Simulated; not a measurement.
# H₂S (triplet): B3LYP, r2SCANh, wB97M-V over a scan of the distance H1–H2 along a hydrogen transfer, cc-pVDZ, part 2 of 3

Gaussian basis; cc-pVDZ, all electrons in the functionals. The steps go on from the part before.

### Step 12. r2SCANh, 0.745 Å

Input file in.yaml:

```yaml
crystal:
  periodic: [false, false, false]
  atoms:
    - {symbol: H, position_ang: [0.000000, 0.000000, -1.045667]}
    - {symbol: H, position_ang: [0.000000, 0.000000, -0.300667]}
    - {symbol: S, position_ang: [0.000000, 0.000000, 1.346333]}
basis:
  gaussian: {orbitals: cc-pVDZ}
magnetization: {spin_polarized: true, initial_magnetization: 2}
hamiltonian: {xc: {name: r2SCANh}}
```

Run with:

```bash
> dft run in.yaml --threads 1 --pin off --events-out ev --progress --plain --max-ram 4096MiB --backend cpu
```

Output, shortened:

```text
Functional definition: r2SCANh
  name "r2SCANh"
  cite "Bursch, Neugebauer, Ehlert & Grimme, J. Chem. Phys. 156, 134105 (2022) doi:10.1063/5.0086040"
  cite "Furness, Kaplan, Ning, Perdew & Sun, J. Phys. Chem. Lett. 11, 8208 (2020) doi:10.1021/acs.jpclett.0c02405"
  cite "Furness, Kaplan, Ning, Perdew & Sun, J. Phys. Chem. Lett. 11, 9248 (2020) doi:10.1021/acs.jpclett.0c03077"
  parent r2scan
[...]
278 factors; integrals over basis functions are off by at most 1.3e-3 eV
[...]
mean field -10863.47870518 eV, -399.2254788849 hartree, gradient 2.3e-5 eV, S^2 2.008030; 1 other end points of the search recorded, 0 dependent functions left out
reference -10863.47871128 eV, -399.2254791092 hartree; 10, 8 occupied and 18, 20 virtual orbitals, 278 factors
Total energy: -10863.47871128 eV, -399.2254791092 hartree
```

Wall time 2.2 s (1 thread of AMD EPYC 7R13, shared host).

From the report: ⟨S²⟩ of the determinant 2.008 (pure triplet: 2.00).

### Step 13. r2SCANh, 0.783 Å

Input file in.yaml:

```yaml
crystal:
  periodic: [false, false, false]
  atoms:
    - {symbol: H, position_ang: [0.000000, 0.000000, -1.058333]}
    - {symbol: H, position_ang: [0.000000, 0.000000, -0.275333]}
    - {symbol: S, position_ang: [0.000000, 0.000000, 1.333667]}
basis:
  gaussian: {orbitals: cc-pVDZ}
magnetization: {spin_polarized: true, initial_magnetization: 2}
hamiltonian: {xc: {name: r2SCANh}}
```

Same command.

Output, shortened:

```text
Functional definition: r2SCANh
  name "r2SCANh"
  cite "Bursch, Neugebauer, Ehlert & Grimme, J. Chem. Phys. 156, 134105 (2022) doi:10.1063/5.0086040"
  cite "Furness, Kaplan, Ning, Perdew & Sun, J. Phys. Chem. Lett. 11, 8208 (2020) doi:10.1021/acs.jpclett.0c02405"
  cite "Furness, Kaplan, Ning, Perdew & Sun, J. Phys. Chem. Lett. 11, 9248 (2020) doi:10.1021/acs.jpclett.0c03077"
  parent r2scan
[...]
278 factors; integrals over basis functions are off by at most 1.2e-3 eV
[...]
mean field -10863.49614496 eV, -399.2261197853 hartree, gradient 2.0e-5 eV, S^2 2.008999; 1 other end points of the search recorded, 0 dependent functions left out
reference -10863.49615112 eV, -399.2261200115 hartree; 10, 8 occupied and 18, 20 virtual orbitals, 278 factors
Total energy: -10863.49615112 eV, -399.2261200115 hartree
```

It took 1.1 s on 1 thread of AMD EPYC 7R13, shared host.

From the report: ⟨S²⟩ of the determinant 2.009 (pure triplet: 2.00).

From 0.745 Å: -0.017 eV.

### Step 14. r2SCANh, 0.821 Å

Input file in.yaml:

```yaml
crystal:
  periodic: [false, false, false]
  atoms:
    - {symbol: H, position_ang: [0.000000, 0.000000, -1.071000]}
    - {symbol: H, position_ang: [0.000000, 0.000000, -0.250000]}
    - {symbol: S, position_ang: [0.000000, 0.000000, 1.321000]}
basis:
  gaussian: {orbitals: cc-pVDZ}
magnetization: {spin_polarized: true, initial_magnetization: 2}
hamiltonian: {xc: {name: r2SCANh}}
```

Same command.

Output, shortened:

```text
Functional definition: r2SCANh
  name "r2SCANh"
  cite "Bursch, Neugebauer, Ehlert & Grimme, J. Chem. Phys. 156, 134105 (2022) doi:10.1063/5.0086040"
  cite "Furness, Kaplan, Ning, Perdew & Sun, J. Phys. Chem. Lett. 11, 8208 (2020) doi:10.1021/acs.jpclett.0c02405"
  cite "Furness, Kaplan, Ning, Perdew & Sun, J. Phys. Chem. Lett. 11, 9248 (2020) doi:10.1021/acs.jpclett.0c03077"
  parent r2scan
[...]
278 factors; integrals over basis functions are off by at most 1.1e-3 eV
[...]
mean field -10863.48319338 eV, -399.2256438232 hartree, gradient 1.7e-5 eV, S^2 2.009977; 1 other end points of the search recorded, 0 dependent functions left out
reference -10863.48319961 eV, -399.2256440522 hartree; 10, 8 occupied and 18, 20 virtual orbitals, 278 factors
Total energy: -10863.48319961 eV, -399.2256440522 hartree
```

Run time: 1.1 s. Hardware: 1 thread of AMD EPYC 7R13, shared host.

From the report: ⟨S²⟩ of the determinant 2.010 (pure triplet: 2.00).

From 0.745 Å: -0.004 eV.

### Step 15. r2SCANh, 0.859 Å

Input file in.yaml:

```yaml
crystal:
  periodic: [false, false, false]
  atoms:
    - {symbol: H, position_ang: [0.000000, 0.000000, -1.083667]}
    - {symbol: H, position_ang: [0.000000, 0.000000, -0.224667]}
    - {symbol: S, position_ang: [0.000000, 0.000000, 1.308333]}
basis:
  gaussian: {orbitals: cc-pVDZ}
magnetization: {spin_polarized: true, initial_magnetization: 2}
hamiltonian: {xc: {name: r2SCANh}}
```

Same command.

Output, shortened:

```text
Functional definition: r2SCANh
  name "r2SCANh"
  cite "Bursch, Neugebauer, Ehlert & Grimme, J. Chem. Phys. 156, 134105 (2022) doi:10.1063/5.0086040"
  cite "Furness, Kaplan, Ning, Perdew & Sun, J. Phys. Chem. Lett. 11, 8208 (2020) doi:10.1021/acs.jpclett.0c02405"
  cite "Furness, Kaplan, Ning, Perdew & Sun, J. Phys. Chem. Lett. 11, 9248 (2020) doi:10.1021/acs.jpclett.0c03077"
  parent r2scan
[...]
278 factors; integrals over basis functions are off by at most 1.3e-3 eV
[...]
mean field -10863.45031792 eV, -399.2244356726 hartree, gradient 1.6e-5 eV, S^2 2.010833; 1 other end points of the search recorded, 0 dependent functions left out
reference -10863.45032425 eV, -399.2244359051 hartree; 10, 8 occupied and 18, 20 virtual orbitals, 278 factors
Total energy: -10863.45032425 eV, -399.2244359051 hartree
```

Run time: 1.1 s. Hardware: 1 thread of AMD EPYC 7R13, shared host.

From the report: ⟨S²⟩ of the determinant 2.011 (pure triplet: 2.00).

From 0.745 Å: +0.028 eV.

### Step 16. r2SCANh, 0.898 Å

Input file in.yaml:

```yaml
crystal:
  periodic: [false, false, false]
  atoms:
    - {symbol: H, position_ang: [0.000000, 0.000000, -1.096667]}
    - {symbol: H, position_ang: [0.000000, 0.000000, -0.198667]}
    - {symbol: S, position_ang: [0.000000, 0.000000, 1.295333]}
basis:
  gaussian: {orbitals: cc-pVDZ}
magnetization: {spin_polarized: true, initial_magnetization: 2}
hamiltonian: {xc: {name: r2SCANh}}
```

The command is unchanged.

Output, shortened:

```text
Functional definition: r2SCANh
  name "r2SCANh"
  cite "Bursch, Neugebauer, Ehlert & Grimme, J. Chem. Phys. 156, 134105 (2022) doi:10.1063/5.0086040"
  cite "Furness, Kaplan, Ning, Perdew & Sun, J. Phys. Chem. Lett. 11, 8208 (2020) doi:10.1021/acs.jpclett.0c02405"
  cite "Furness, Kaplan, Ning, Perdew & Sun, J. Phys. Chem. Lett. 11, 9248 (2020) doi:10.1021/acs.jpclett.0c03077"
  parent r2scan
[...]
278 factors; integrals over basis functions are off by at most 1.5e-3 eV
[...]
mean field -10863.40352151 eV, -399.2227159360 hartree, gradient 1.8e-5 eV, S^2 2.011421; 0 other end points of the search recorded, 0 dependent functions left out
reference -10863.40352793 eV, -399.2227161721 hartree; 10, 8 occupied and 18, 20 virtual orbitals, 278 factors
Total energy: -10863.40352793 eV, -399.2227161721 hartree
```

It took 1.5 s on 1 thread of AMD EPYC 7R13, shared host.

From the report: ⟨S²⟩ of the determinant 2.011 (pure triplet: 2.00).

From 0.745 Å: +0.075 eV.

### Step 17. r2SCANh, 0.936 Å

Input file in.yaml:

```yaml
crystal:
  periodic: [false, false, false]
  atoms:
    - {symbol: H, position_ang: [0.000000, 0.000000, -1.109333]}
    - {symbol: H, position_ang: [0.000000, 0.000000, -0.173333]}
    - {symbol: S, position_ang: [0.000000, 0.000000, 1.282667]}
basis:
  gaussian: {orbitals: cc-pVDZ}
magnetization: {spin_polarized: true, initial_magnetization: 2}
hamiltonian: {xc: {name: r2SCANh}}
```

The command is unchanged.

Output, shortened:

```text
Functional definition: r2SCANh
  name "r2SCANh"
  cite "Bursch, Neugebauer, Ehlert & Grimme, J. Chem. Phys. 156, 134105 (2022) doi:10.1063/5.0086040"
  cite "Furness, Kaplan, Ning, Perdew & Sun, J. Phys. Chem. Lett. 11, 8208 (2020) doi:10.1021/acs.jpclett.0c02405"
  cite "Furness, Kaplan, Ning, Perdew & Sun, J. Phys. Chem. Lett. 11, 9248 (2020) doi:10.1021/acs.jpclett.0c03077"
  parent r2scan
[...]
278 factors; integrals over basis functions are off by at most 1.3e-3 eV
[...]
mean field -10863.34929598 eV, -399.2207231845 hartree, gradient 1.8e-5 eV, S^2 2.011584; 0 other end points of the search recorded, 0 dependent functions left out
reference -10863.34930248 eV, -399.2207234234 hartree; 10, 8 occupied and 18, 20 virtual orbitals, 278 factors
Total energy: -10863.34930248 eV, -399.2207234234 hartree
```

Run time: 1.2 s. Hardware: 1 thread of AMD EPYC 7R13, shared host.

From the report: ⟨S²⟩ of the determinant 2.012 (pure triplet: 2.00).

From 0.745 Å: +0.129 eV.

### Step 18. r2SCANh, 0.974 Å

Input file in.yaml:

```yaml
crystal:
  periodic: [false, false, false]
  atoms:
    - {symbol: H, position_ang: [0.000000, 0.000000, -1.122000]}
    - {symbol: H, position_ang: [0.000000, 0.000000, -0.148000]}
    - {symbol: S, position_ang: [0.000000, 0.000000, 1.270000]}
basis:
  gaussian: {orbitals: cc-pVDZ}
magnetization: {spin_polarized: true, initial_magnetization: 2}
hamiltonian: {xc: {name: r2SCANh}}
```

Launched as before.

Output, shortened:

```text
Functional definition: r2SCANh
  name "r2SCANh"
  cite "Bursch, Neugebauer, Ehlert & Grimme, J. Chem. Phys. 156, 134105 (2022) doi:10.1063/5.0086040"
  cite "Furness, Kaplan, Ning, Perdew & Sun, J. Phys. Chem. Lett. 11, 8208 (2020) doi:10.1021/acs.jpclett.0c02405"
  cite "Furness, Kaplan, Ning, Perdew & Sun, J. Phys. Chem. Lett. 11, 9248 (2020) doi:10.1021/acs.jpclett.0c03077"
  parent r2scan
[...]
280 factors; integrals over basis functions are off by at most 1.2e-3 eV
[...]
mean field -10863.28715978 eV, -399.2184397215 hartree, gradient 1.5e-5 eV, S^2 2.011303; 0 other end points of the search recorded, 0 dependent functions left out
reference -10863.28716634 eV, -399.2184399625 hartree; 10, 8 occupied and 18, 20 virtual orbitals, 280 factors
Total energy: -10863.28716634 eV, -399.2184399625 hartree
```

Wall time 1.1 s (1 thread of AMD EPYC 7R13, shared host).

From the report: ⟨S²⟩ of the determinant 2.011 (pure triplet: 2.00).

From 0.745 Å: +0.192 eV.

### Step 19. r2SCANh, 1.012 Å

Input file in.yaml:

```yaml
crystal:
  periodic: [false, false, false]
  atoms:
    - {symbol: H, position_ang: [0.000000, 0.000000, -1.134667]}
    - {symbol: H, position_ang: [0.000000, 0.000000, -0.122667]}
    - {symbol: S, position_ang: [0.000000, 0.000000, 1.257333]}
basis:
  gaussian: {orbitals: cc-pVDZ}
magnetization: {spin_polarized: true, initial_magnetization: 2}
hamiltonian: {xc: {name: r2SCANh}}
```

Same command.

Output, shortened:

```text
Functional definition: r2SCANh
  name "r2SCANh"
  cite "Bursch, Neugebauer, Ehlert & Grimme, J. Chem. Phys. 156, 134105 (2022) doi:10.1063/5.0086040"
  cite "Furness, Kaplan, Ning, Perdew & Sun, J. Phys. Chem. Lett. 11, 8208 (2020) doi:10.1021/acs.jpclett.0c02405"
  cite "Furness, Kaplan, Ning, Perdew & Sun, J. Phys. Chem. Lett. 11, 9248 (2020) doi:10.1021/acs.jpclett.0c03077"
  parent r2scan
[...]
280 factors; integrals over basis functions are off by at most 1.1e-3 eV
[...]
mean field -10863.21448534 eV, -399.2157689850 hartree, gradient 8.2e-5 eV, S^2 2.010653; 0 other end points of the search recorded, 0 dependent functions left out
reference -10863.21449194 eV, -399.2157692274 hartree; 10, 8 occupied and 18, 20 virtual orbitals, 280 factors
Total energy: -10863.21449194 eV, -399.2157692274 hartree
```

Run time: 1.1 s. Hardware: 1 thread of AMD EPYC 7R13, shared host.

From the report: ⟨S²⟩ of the determinant 2.011 (pure triplet: 2.00).

From 0.745 Å: +0.264 eV.

### Step 20. wB97M-V, 0.693 Å

Input file in.yaml:

```yaml
crystal:
  periodic: [false, false, false]
  atoms:
    - {symbol: H, position_ang: [0.000000, 0.000000, -1.028333]}
    - {symbol: H, position_ang: [0.000000, 0.000000, -0.335333]}
    - {symbol: S, position_ang: [0.000000, 0.000000, 1.363667]}
basis:
  gaussian: {orbitals: cc-pVDZ}
magnetization: {spin_polarized: true, initial_magnetization: 2}
hamiltonian: {xc: {name: wB97M-V}}
output: {orbitals: {seedname: orbitals}}
```

The command is unchanged.

Output, shortened:

```text
Functional definition: wB97M-V
  name "wB97M-V"
  cite "Mardirossian & Head-Gordon, J. Chem. Phys. 144, 214110 (2016) doi:10.1063/1.4952647"
  cite "Becke, J. Chem. Phys. 107, 8554 (1997) doi:10.1063/1.475007"
  cite "Vydrov & Van Voorhis, J. Chem. Phys. 133, 244103 (2010) doi:10.1063/1.3521275"
  # Of w^i u^j: cxij and so on, Table III.
[...]
  gx(w, u) = 1 - cx + cx01*u + cx10*w
[...]
278 factors; integrals over basis functions are off by at most 1.3e-3 eV
92 factors; integrals over basis functions are off by at most 1.4e-5 eV
[...]
mean field -10863.14862632 eV, -399.2133487106 hartree, gradient 4.8e-5 eV, S^2 2.003285; 1 other end points of the search recorded, 0 dependent functions left out
reference -10863.14865049 eV, -399.2133495990 hartree; 10, 8 occupied and 18, 20 virtual orbitals, 278 factors
Total energy: -10863.14865049 eV, -399.2133495990 hartree
```

Run time: 2.6 s. Hardware: 1 thread of AMD EPYC 7R13, shared host.

From the report: ⟨S²⟩ of the determinant 2.003 (pure triplet: 2.00).

### Step 21. wB97M-V, 0.745 Å

Input file in.yaml:

```yaml
crystal:
  periodic: [false, false, false]
  atoms:
    - {symbol: H, position_ang: [0.000000, 0.000000, -1.045667]}
    - {symbol: H, position_ang: [0.000000, 0.000000, -0.300667]}
    - {symbol: S, position_ang: [0.000000, 0.000000, 1.346333]}
basis:
  gaussian: {orbitals: cc-pVDZ}
magnetization: {spin_polarized: true, initial_magnetization: 2}
hamiltonian: {xc: {name: wB97M-V}}
output: {orbitals: {seedname: orbitals}}
```

Same command.

Output, shortened:

```text
Functional definition: wB97M-V
  name "wB97M-V"
  cite "Mardirossian & Head-Gordon, J. Chem. Phys. 144, 214110 (2016) doi:10.1063/1.4952647"
  cite "Becke, J. Chem. Phys. 107, 8554 (1997) doi:10.1063/1.475007"
  cite "Vydrov & Van Voorhis, J. Chem. Phys. 133, 244103 (2010) doi:10.1063/1.3521275"
  # Of w^i u^j: cxij and so on, Table III.
[...]
  gx(w, u) = 1 - cx + cx01*u + cx10*w
[...]
278 factors; integrals over basis functions are off by at most 1.3e-3 eV
92 factors; integrals over basis functions are off by at most 1.5e-5 eV
[...]
mean field -10863.22588839 eV, -399.2161880393 hartree, gradient 4.1e-5 eV, S^2 2.004143; 1 other end points of the search recorded, 0 dependent functions left out
reference -10863.22591261 eV, -399.2161889295 hartree; 10, 8 occupied and 18, 20 virtual orbitals, 278 factors
Total energy: -10863.22591261 eV, -399.2161889295 hartree
```

Wall time 2.9 s (1 thread of AMD EPYC 7R13, shared host).

From the report: ⟨S²⟩ of the determinant 2.004 (pure triplet: 2.00).

### Step 22. wB97M-V, 0.783 Å

Input file in.yaml:

```yaml
crystal:
  periodic: [false, false, false]
  atoms:
    - {symbol: H, position_ang: [0.000000, 0.000000, -1.058333]}
    - {symbol: H, position_ang: [0.000000, 0.000000, -0.275333]}
    - {symbol: S, position_ang: [0.000000, 0.000000, 1.333667]}
basis:
  gaussian: {orbitals: cc-pVDZ}
magnetization: {spin_polarized: true, initial_magnetization: 2}
hamiltonian: {xc: {name: wB97M-V}}
output: {orbitals: {seedname: orbitals}}
```

Same command.

Output, shortened:

```text
Functional definition: wB97M-V
  name "wB97M-V"
  cite "Mardirossian & Head-Gordon, J. Chem. Phys. 144, 214110 (2016) doi:10.1063/1.4952647"
  cite "Becke, J. Chem. Phys. 107, 8554 (1997) doi:10.1063/1.475007"
  cite "Vydrov & Van Voorhis, J. Chem. Phys. 133, 244103 (2010) doi:10.1063/1.3521275"
  # Of w^i u^j: cxij and so on, Table III.
[...]
  gx(w, u) = 1 - cx + cx01*u + cx10*w
[...]
278 factors; integrals over basis functions are off by at most 1.2e-3 eV
92 factors; integrals over basis functions are off by at most 1.6e-5 eV
[...]
mean field -10863.22681665 eV, -399.2162221522 hartree, gradient 3.6e-6 eV, S^2 2.004914; 1 other end points of the search recorded, 0 dependent functions left out
reference -10863.22684091 eV, -399.2162230440 hartree; 10, 8 occupied and 18, 20 virtual orbitals, 278 factors
Total energy: -10863.22684091 eV, -399.2162230440 hartree
```

Run time: 2.5 s. Hardware: 1 thread of AMD EPYC 7R13, shared host.

From the report: ⟨S²⟩ of the determinant 2.005 (pure triplet: 2.00).

From 0.745 Å: -0.001 eV.

[end of part 2 of 3]
